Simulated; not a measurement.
Property card for ZnAu

ZnAu:
```yaml
crystal:
  lattice:
    - [3.12860, 0.00000, 0.00000]
    - [0.00000, 3.12860, 0.00000]
    - [0.00000, 0.00000, 3.12860]
  atoms:
    - { symbol: Au, position: [0.00000, 0.00000, 0.00000] }
    - { symbol: Zn, position: [0.50000, 0.50000, 0.50000] }
```

Space group Pm-3m (No. 221), CsCl type; conventional cell a = 3.129 Å, b = 3.129 Å, c = 3.129 Å, α = 90.00°, β = 90.00°, γ = 90.00°.

Method: PBEsol in a plane-wave PAW code. The cell and atoms are relaxed at this level. Other levels are named where they apply.

**Cell and energy**

```
Quantity                                                      Result
-----------------------------------------------------  -------------
Volume per atom                                             15.31 Å³
Density                                                  14.23 g/cm³
Formation energy from the elements (no fitted shifts)  -0.22 eV/atom
```

**Electronic structure**

```
Quantity                                                                     Value
------------------------------------  --------------------------------------------
Electronic character                                             metallic (no gap)
Density of states at the Fermi level  0.24 states/eV per atom (mean over ±0.08 eV)
Gap with spin–orbit coupling                                       none (metallic)
```

**Mechanics**

```
Item                                                                           Value
--------------------------------------------  --------------------------------------
Bulk modulus (Birch–Murnaghan fit)                                           143 GPa
Pressure derivative B′                                                           5.4
Elastic constants (relaxed ions, GPa)               C11 = 151, C12 = 139, C44 = 57.8
Mechanical stability                          stable (all eigenvalues of C positive)
Hill bulk and shear moduli                                          143 and 25.3 GPa
Young's modulus                                                             71.6 GPa
Poisson's ratio                                                                 0.42
Debye temperature from the elastic constants                                   181 K
```

**Phonons**

```
Quantity                                       Result
-----------------------------  ----------------------
Highest zone-centre frequency                4.33 THz
Zone-centre stability          no imaginary mode at Γ
```

Measured values beside these (the calculation is for a static lattice, so differences also hold thermal and zero-point effects unless the basis says static lattice):

| quantity | measured | PBEsol | basis and source |
|---|---|---|---|
| B₀ (GPa) | 131 | 143 | temperature not stated; as given in Niraj K. Nepal, Santosh Adhikari, Bimal Neupane et al., Physical review. B. (2020), arXiv:2007.11150 |
| ΔH_f (eV/atom) | -0.23 | -0.22 | temperature not stated; as given in Niraj K. Nepal, Santosh Adhikari, Bimal Neupane et al., Physical review. B. (2020), arXiv:2007.11150 |

The PBEsol relaxation kept the symmetry of its start. As this level gives no gap, shear constants depend on the k-mesh and smearing (Fermi–Dirac, 0.1 eV here). As this level gives no gap, phonon frequencies hold no LO–TO term and depend on the k-mesh and smearing (Fermi–Dirac, 0.1 eV here). The references are the lowest solids computed at this level, not always the standard phases. Spin–orbit coupling is left out wherever it is not named.

Potentials: the later of the program's two PAW sets.
